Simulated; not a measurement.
# The sulfur atom (triplet): density functionals in def2-QZVPP

What do functionals of several rungs give for the sulfur atom (triplet)?

Program: an electronic-structure code, Gaussian basis. Level of theory: def2-QZVPP, all electrons in the functionals, frozen cores in the correlation of double hybrids and RPA. These are calculated values, not measurements.

The runs, in order: SPW92, PBE, BLYP, revPBE, r2SCAN, B97M-V, PBE0, B3LYP, r2SCANh, r2SCAN0, BHLYP, CAM-B3LYP, wB97X-V, wB97M-V, HSE06, B2PLYP, PBE-QIDH.

## (1) The atom

A free atom, in its lowest state of this spin that the program finds.

1 atom, charge 0, spin multiplicity 3.

No dispersion term is added; B97M-V, wB97X-V, wB97M-V hold VV10 nonlocal correlation. B3LYP takes the VWN-RPA correlation. HSE06 is the plane-wave form.

## (2) SPW92 (unrestricted)

The input, in.yaml:

```yaml
crystal:
  periodic: [false, false, false]
  atoms:
    - {symbol: S, position_ang: [0.000000, 0.000000, 0.000000]}
basis:
  gaussian: {orbitals: "def2-QZVPP.json"}
magnetization: {spin_polarized: true, initial_magnetization: 2}
hamiltonian: {xc: {name: SPW92}}
```

Launch:

```console
> dft run in.yaml --threads 1 --pin off --events-out ev --progress --plain --max-ram 2611MiB
```

Log:

```text
Functional definition: SPW92
  name "SPW92"
  cite "Dirac, Proc. Camb. Phil. Soc. 26, 376 (1930) doi:10.1017/S0305004100016108"
  cite "Slater, Phys. Rev. 81, 385 (1951) doi:10.1103/PhysRev.81.385"
  cite "Perdew & Wang, Phys. Rev. B 45, 13244 (1992) doi:10.1103/PhysRevB.45.13244"
  exchange = slater_x
  correlation = pw_c
324 factors; their error is unknown
mean field evaluation 1: about -10795.6392 eV, gradient 5.4e0 eV
mean field evaluation 2: about -10795.5078 eV, gradient 7.6e0 eV
mean field evaluation 4: about -10795.7571 eV, gradient 2.9e0 eV
mean field evaluation 8: about -10795.8014 eV, gradient 1.9e-1 eV
mean field evaluation 16: about -10795.7986 eV, gradient 1.2e-5 eV
mean field evaluation 32: about -10795.5248 eV, gradient 8.1e0 eV
mean field -10795.79860953 eV, -396.7382812453 hartree, gradient 5.0e-6 eV, S^2 2.002409; 3 other end points of the search recorded, 0 dependent functions left out
reference -10795.79863096 eV, -396.7382820325 hartree; 9, 7 occupied and 61, 63 virtual orbitals, 324 factors
Total energy: -10795.79863096 eV, -396.7382820325 hartree
```

It took 0.98 s on 1 thread of Intel Xeon, shared host.

From the report: ⟨S²⟩ of the determinant 2.002 (pure triplet: 2.00).

## (3) PBE (unrestricted)

in.yaml, as its differences from that of step 2:

```diff
@@ -7,2 +7,3 @@
 magnetization: {spin_polarized: true, initial_magnetization: 2}
-hamiltonian: {xc: {name: SPW92}}
+hamiltonian: {xc: {name: PBE}}
+output: {orbitals: {seedname: orbitals}}
```

Same command.

Log:

```text
Functional definition: PBE
  name "PBE"
  cite "Perdew, Burke & Ernzerhof, Phys. Rev. Lett. 77, 3865 (1996) doi:10.1103/PhysRevLett.77.3865"
  parent pbe
  parameter kappa = 0.804
  parameter beta = 0.06672455060314922
  exchange = pbe_x(kappa = kappa, mu = beta*pi^2/3)
  correlation = pbe_c(beta = beta)
324 factors; their error is unknown
mean field evaluation 1: about -10828.6401 eV, gradient 5.6e0 eV
mean field evaluation 2: about -10828.7591 eV, gradient 3.9e0 eV
mean field evaluation 4: about -10828.8230 eV, gradient 1.1e-1 eV
mean field evaluation 8: about -10828.8196 eV, gradient 1.5e-3 eV
mean field evaluation 16: about -10828.8196 eV, gradient 1.4e-2 eV
mean field -10828.81961681 eV, -397.9517808801 hartree, gradient 1.2e-5 eV, S^2 2.004204; 2 other end points of the search recorded, 0 dependent functions left out
reference -10828.81964146 eV, -397.9517817862 hartree; 9, 7 occupied and 61, 63 virtual orbitals, 324 factors
Total energy: -10828.81964146 eV, -397.9517817862 hartree
```

It took 1.4 s on 1 thread of Intel Xeon, shared host.

From the report: ⟨S²⟩ of the determinant 2.004 (pure triplet: 2.00).

## (4) BLYP (unrestricted)

in.yaml, as its differences from that of step 3:

```diff
@@ -7,3 +7,2 @@
 magnetization: {spin_polarized: true, initial_magnetization: 2}
-hamiltonian: {xc: {name: PBE}}
-output: {orbitals: {seedname: orbitals}}
+hamiltonian: {xc: {name: BLYP}}
```

Same command.

Log:

```text
Functional definition: BLYP
  name "BLYP"
  cite "Becke, Phys. Rev. A 38, 3098 (1988) doi:10.1103/PhysRevA.38.3098"
  cite "Lee, Yang & Parr, Phys. Rev. B 37, 785 (1988) doi:10.1103/PhysRevB.37.785"
  parameter beta = 0.0042
  parameter a = 0.04918
  parameter b = 0.132
  parameter c = 0.2533
  parameter d = 0.349
  exchange = b88_x(beta = beta)
  correlation = lyp_c(a = a, b = b, c = c, d = d)
324 factors; their error is unknown
mean field evaluation 1: about -10833.5104 eV, gradient 5.9e0 eV
mean field evaluation 2: about -10833.6077 eV, gradient 4.8e0 eV
mean field evaluation 4: about -10833.6990 eV, gradient 1.1e-1 eV
mean field evaluation 8: about -10833.6960 eV, gradient 1.7e-3 eV
mean field evaluation 16: about -10833.6960 eV, gradient 1.5e-2 eV
mean field evaluation 32: about -10833.6960 eV, gradient 9.8e-6 eV
mean field -10833.69600533 eV, -398.1309848528 hartree, gradient 9.8e-6 eV, S^2 2.003441; 2 other end points of the search recorded, 0 dependent functions left out
reference -10833.69620421 eV, -398.1309921618 hartree; 9, 7 occupied and 61, 63 virtual orbitals, 324 factors
Total energy: -10833.69620421 eV, -398.1309921618 hartree
```

Wall time 0.98 s (1 thread of Intel Xeon, shared host).

From the report: ⟨S²⟩ of the determinant 2.003 (pure triplet: 2.00).

## (5) revPBE (unrestricted)

in.yaml, as its differences from that of step 4:

```diff
@@ -7,2 +7,2 @@
 magnetization: {spin_polarized: true, initial_magnetization: 2}
-hamiltonian: {xc: {name: BLYP}}
+hamiltonian: {xc: {name: revPBE}}
```

The command is unchanged.

Log:

```text
Functional definition: revPBE
  name "revPBE"
  cite "Zhang & Yang, Phys. Rev. Lett. 80, 890 (1998) doi:10.1103/PhysRevLett.80.890"
  cite "Perdew, Burke & Ernzerhof, Phys. Rev. Lett. 77, 3865 (1996) doi:10.1103/PhysRevLett.77.3865"
  parameter kappa = 1.245
  parameter beta = 0.06672455060314922
  exchange = pbe_x(kappa = kappa, mu = beta*pi^2/3)
  correlation = pbe_c(beta = beta)
324 factors; their error is unknown
mean field evaluation 1: about -10831.4367 eV, gradient 5.6e0 eV
mean field evaluation 2: about -10831.5597 eV, gradient 3.7e0 eV
mean field evaluation 4: about -10831.6172 eV, gradient 1.1e-1 eV
mean field evaluation 8: about -10831.6139 eV, gradient 1.6e-3 eV
mean field evaluation 16: about -10831.6139 eV, gradient 1.4e-2 eV
mean field -10831.61388800 eV, -398.0544684526 hartree, gradient 1.6e-5 eV, S^2 2.004737; 2 other end points of the search recorded, 0 dependent functions left out
reference -10831.61391878 eV, -398.0544695835 hartree; 9, 7 occupied and 61, 63 virtual orbitals, 324 factors
Total energy: -10831.61391878 eV, -398.0544695835 hartree
```

It took 1.1 s on 1 thread of Intel Xeon, shared host.

From the report: ⟨S²⟩ of the determinant 2.005 (pure triplet: 2.00).

## (6) r2SCAN (unrestricted)

in.yaml, as its differences from that of step 5:

```diff
@@ -7,2 +7,2 @@
 magnetization: {spin_polarized: true, initial_magnetization: 2}
-hamiltonian: {xc: {name: revPBE}}
+hamiltonian: {xc: {name: r2SCAN}}
```

Same command.

Log:

```text
Functional definition: r2SCAN
  name "r2SCAN"
  cite "Furness, Kaplan, Ning, Perdew & Sun, J. Phys. Chem. Lett. 11, 8208 (2020) doi:10.1021/acs.jpclett.0c02405"
  cite "Furness, Kaplan, Ning, Perdew & Sun, J. Phys. Chem. Lett. 11, 9248 (2020) doi:10.1021/acs.jpclett.0c03077"
  parent r2scan
  parameter k0 = 0.174
  parameter k1 = 0.065
  parameter a1 = 4.9479
  exchange = r2scan_x(k0 = k0, k1 = k1, a1 = a1)
  correlation = r2scan_c
324 factors; their error is unknown
mean field evaluation 1: about -10832.5742 eV, gradient 5.7e0 eV
mean field evaluation 2: about -10832.7257 eV, gradient 2.8e0 eV
mean field evaluation 4: about -10832.7529 eV, gradient 1.1e-1 eV
mean field evaluation 8: about -10832.7475 eV, gradient 2.3e-3 eV
mean field evaluation 16: about -10832.7470 eV, gradient 1.1e-3 eV
mean field -10832.74745520 eV, -398.0961262786 hartree, gradient 7.0e-5 eV, S^2 2.007714; 1 other end points of the search recorded, 0 dependent functions left out
reference -10832.74746442 eV, -398.0961266176 hartree; 9, 7 occupied and 61, 63 virtual orbitals, 324 factors
Total energy: -10832.74746442 eV, -398.0961266176 hartree
```

It took 2.3 s on 1 thread of Intel Xeon, shared host.

From the report: ⟨S²⟩ of the determinant 2.008 (pure triplet: 2.00).

## (7) B97M-V (unrestricted)

in.yaml, as its differences from that of step 6:

```diff
@@ -7,2 +7,2 @@
 magnetization: {spin_polarized: true, initial_magnetization: 2}
-hamiltonian: {xc: {name: r2SCAN}}
+hamiltonian: {xc: {name: B97M-V}}
```

Same command.

Log, cut to the lines that bear on the results:

```text
Functional definition: B97M-V
  name "B97M-V"
  cite "Mardirossian & Head-Gordon, J. Chem. Phys. 142, 074111 (2015) doi:10.1063/1.4907719"
  cite "Becke, J. Chem. Phys. 107, 8554 (1997) doi:10.1063/1.475007"
  cite "Vydrov & Van Voorhis, J. Chem. Phys. 133, 244103 (2010) doi:10.1063/1.3521275"
  # Of w^i u^j: cxij and so on, Table III.
[...]
  gx(w, u) = cx00 + cx01*u + cx02*u^2 + (cx10 + cx11*u)*w
  gss(w, u) = css00 + css02*u^2 + css10*w + (css32*w^3 + css42*w^4)*u^2
  gos(w, u) = cos00 + cos01*u + cos03*u^3 + cos10*w + cos32*w^3*u^2
[...]
      + integral(e_c_pw_mod_opposite_spin*gos(b97_w_opposite, b97_u_opposite)) + vv10(b, c)
324 factors; their error is unknown
[...]
mean field -10830.60869714 eV, -398.0175283697 hartree, gradient 1.5e-5 eV, S^2 2.006231; 3 other end points of the search recorded, 0 dependent functions left out
reference -10830.60873254 eV, -398.0175296704 hartree; 9, 7 occupied and 61, 63 virtual orbitals, 324 factors
Total energy: -10830.60873254 eV, -398.0175296704 hartree
```

Run time: 3.7 s. Hardware: 1 thread of Intel Xeon, shared host.

From the report: ⟨S²⟩ of the determinant 2.006 (pure triplet: 2.00).

## (8) PBE0 (unrestricted)

in.yaml, as its differences from that of step 7:

```diff
@@ -7,2 +7,3 @@
 magnetization: {spin_polarized: true, initial_magnetization: 2}
-hamiltonian: {xc: {name: B97M-V}}
+hamiltonian: {xc: {name: PBE0}}
+output: {orbitals: {seedname: orbitals}}
```

The command is unchanged.

Log:

```text
Functional definition: PBE0
  name "PBE0"
  cite "Adamo & Barone, J. Chem. Phys. 110, 6158 (1999) doi:10.1063/1.478522"
  cite "Perdew, Burke & Ernzerhof, Phys. Rev. Lett. 77, 3865 (1996) doi:10.1103/PhysRevLett.77.3865"
  parent pbe
  parameter a = 0.25
  parameter kappa = 0.804
  parameter beta = 0.06672455060314922
  exchange = (1 - a)*pbe_x(kappa = kappa, mu = beta*pi^2/3) + a*exact_x
  correlation = pbe_c(beta = beta)
372 factors; their error is unknown
mean field evaluation 1: about -10829.6013 eV, gradient 4.8e0 eV
mean field evaluation 2: about -10829.7210 eV, gradient 1.8e0 eV
mean field evaluation 4: about -10829.7339 eV, gradient 8.3e-2 eV
mean field evaluation 8: about -10829.7457 eV, gradient 4.8e-4 eV
mean field -10829.74573454 eV, -397.9858150791 hartree, gradient 3.6e-5 eV, S^2 2.005416; 0 other end points of the search recorded, 0 dependent functions left out
reference -10829.74575332 eV, -397.9858157693 hartree; 9, 7 occupied and 61, 63 virtual orbitals, 372 factors
Total energy: -10829.74575332 eV, -397.9858157693 hartree
```

Run time: 0.61 s. Hardware: 1 thread of Intel Xeon, shared host.

From the report: ⟨S²⟩ of the determinant 2.005 (pure triplet: 2.00).

## (9) B3LYP (unrestricted)

in.yaml, as its differences from that of step 8:

```diff
@@ -7,3 +7,2 @@
 magnetization: {spin_polarized: true, initial_magnetization: 2}
-hamiltonian: {xc: {name: PBE0}}
-output: {orbitals: {seedname: orbitals}}
+hamiltonian: {xc: {name: B3LYP}}
```

Same command.

Log:

```text
Functional definition: B3LYP
  name "B3LYP"
  cite "Stephens, Devlin, Chabalowski & Frisch, J. Phys. Chem. 98, 11623 (1994) doi:10.1021/j100096a001"
  cite "Becke, Phys. Rev. A 38, 3098 (1988) doi:10.1103/PhysRevA.38.3098"
  cite "Lee, Yang & Parr, Phys. Rev. B 37, 785 (1988) doi:10.1103/PhysRevB.37.785"
  cite "Vosko, Wilk & Nusair, Can. J. Phys. 58, 1200 (1980) doi:10.1139/p80-159"
  parameter a0 = 0.2
  parameter ax = 0.72
  parameter ac = 0.81
  exchange = (1 - a0 - ax)*slater_x + ax*b88_x + a0*exact_x
  correlation = (1 - ac)*vwn_rpa_c + ac*lyp_c
347 factors; their error is unknown
mean field evaluation 1: about -10833.9606 eV, gradient 5.0e0 eV
mean field evaluation 2: about -10834.0676 eV, gradient 2.5e0 eV
mean field evaluation 4: about -10834.0900 eV, gradient 8.3e-2 eV
mean field evaluation 8: about -10834.0992 eV, gradient 2.1e-3 eV
mean field -10834.09920512 eV, -398.1458021719 hartree, gradient 1.6e-5 eV, S^2 2.004130; 0 other end points of the search recorded, 0 dependent functions left out
reference -10834.09935437 eV, -398.1458076569 hartree; 9, 7 occupied and 61, 63 virtual orbitals, 347 factors
Total energy: -10834.09935437 eV, -398.1458076569 hartree
```

It took 0.61 s on 1 thread of Intel Xeon, shared host.

From the report: ⟨S²⟩ of the determinant 2.004 (pure triplet: 2.00).

(Continued in part 2 of 2.)
